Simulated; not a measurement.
With r²SCAN+D4 in a plane-wave PAW code, W in the bcc (W type) structure (Im-3m) relaxes to a = 3.162 Å.

Electronic character: metallic (no gap).

Measured, for comparison: a (Å) 3.160 [static lattice; 0 K; as given in Daniel Mejia-Rodriguez, S. B. Trickey, Physical review. B. (2018), arXiv:1807.09216] against 3.162. The calculation is for a static lattice.

The r²SCAN+D4 relaxation kept the symmetry of its start. No spin polarisation was allowed. The pairwise dispersion correction was not fitted to metals. Scalar-relativistic: spin–orbit coupling is off unless named, which matters more the heavier the elements.

Potentials: the later of the program's two PAW sets.
